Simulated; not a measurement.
## Pb, first-principles data

Pb:
Space group Fm-3m (No. 225); a = b = c = 4.9349 Å, α = β = γ = 90.00°

| atom | site | symmetry | x | y | z |
|---|---|---|---|---|---|
| Pb | 4a | m-3m | 0.0000 | 0.0000 | 0.0000 |
(The calculation used a cell of 1 atom; values per cell refer to that cell.)

Space group Fm-3m (No. 225), fcc (Cu type); conventional cell a = b = c = 4.935 Å, α = β = γ = 90.00°.

Method: PBEsol in a plane-wave PAW code. Geometry: relaxed at this level of theory. Other levels are named where they apply.

### Cell and energy

| Item | Value |
|---|---|
| Volume per atom | 30.05 Å³ |
| Density | 11.45 g/cm³ |

### Electronic structure

| Quantity | Value |
|---|---|
| Electronic character | metallic (no gap) |
| Density of states at the Fermi level | 0.50 states/eV per atom (mean over ±0.08 eV) |

Measured values beside these (the calculation is for a static lattice, so differences also hold thermal and zero-point effects unless the basis says static lattice):

```tsv
quantity	measured	PBEsol	basis and source
a (Å)	4.902	4.935	static lattice; 0 K; as given in Gábor I. Csonka, John P. Perdew, Adrienn Ruzsinszky et al., Physical Review B (2009), arXiv:0903.4037
```

The cell was relaxed with PBEsol under the symmetry of its start. Spin–orbit coupling is left out wherever it is not named.

Potentials: the earlier of the program's two PAW sets. The files were generated under PBE; for other functionals the program regenerates the frozen cores, and for LDA and PBEsol the local potential too.
